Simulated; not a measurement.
Equilibrium lattice constant a of some III–V compounds

Method: r²SCAN+rVV10 (PAW). References are measured values corrected to a static lattice or taken at low temperature (these still hold zero-point motion).

Values in Å.

```
solid             reference  r²SCAN+rVV10  error (%)
----------------  ---------  ------------  ---------
zinc-blende GaAs       5.64         5.647      +0.12
cubic BN              3.593         3.607      +0.39
zinc-blende InAs      6.047         6.083      +0.60
zinc-blende GaP       5.439         5.436      -0.06
zinc-blende InSb      6.468         6.522      +0.83
zinc-blende BP        4.525         4.531      +0.13
zinc-blende InP       5.858         5.886      +0.48
```

Over these 7 solids the mean error is +0.36 %, the mean absolute error 0.37 % (median 0.39 %), and the worst case zinc-blende InSb at +0.83 %; the value is too high in 6 of 7 cases.

All these references are brought to a static lattice.

Spin–orbit coupling is left out, also for the solids with elements from indium on (zinc-blende InAs, zinc-blende InSb, zinc-blende InP); its size isn't shown.

Differences are worked out from the printed values.

Caveats: the program's density-functional and Hartree–Fock values are scalar-relativistic unless marked +SOC, with PAW data made under PBE.

Not in this set, of the III–V compounds with a reference value in our tables and a result at some level: 4 for a reference at room or unstated temperature; 3 for no value at r²SCAN+rVV10 (not run, a failed fit, an unstable or unbound cell, or a value held back for tests); 1 for a high-temperature or high-pressure phase. These can be a level's worst cases. At least 3 more with a reference value are held back for tests. Layered and molecular crystals are counted apart.

References as tabulated in Mejia-Rodriguez and Trickey (2018), arXiv:1807.09216; Goldzak et al. (2022), arXiv:2208.04865.
